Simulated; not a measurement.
AlNi3 (Cu3Au type, Pm-3m), plane-wave PAW PBEsol, all energies at zero smearing, with the estimated change up to a 700 eV cutoff added, with one set of potentials and settings (totals compare only within such a set). Cell of 4 atoms (3 Ni, 1 Al): -17941.251 eV.

| element | reference phase | E (eV/atom) |
|---|---|---|
| Ni | Fm-3m, 1 atoms in the cell, spin-polarised | -5804.9762 |
| Al | Fm-3m, 1 atoms in the cell | -524.5507 |

Formation energy per atom, worked out: (-17941.251 − 3×(-5804.9762) − 1×(-524.5507))/4 = -0.443 eV/atom (-43 kJ per mol of atoms), at 0 K, without zero-point energy or fitted corrections.

Measured, for comparison: ΔH_f (eV/atom) -0.42 [room temperature; 298 K; as given in Amanda Wang, Ryan Kingsbury, Matthew McDermott et al., Scientific Reports (2021), doi:10.1038/s41598-021-94550-5] against -0.44. The calculation is for a static lattice.

The cell was relaxed with PBEsol under the symmetry of its start. Magnetic state: ferromagnetic, the only order run, not a proven ground state. The references are the lowest solids computed at this level, not always the standard phases.

Potentials: the later of the program's two PAW sets.
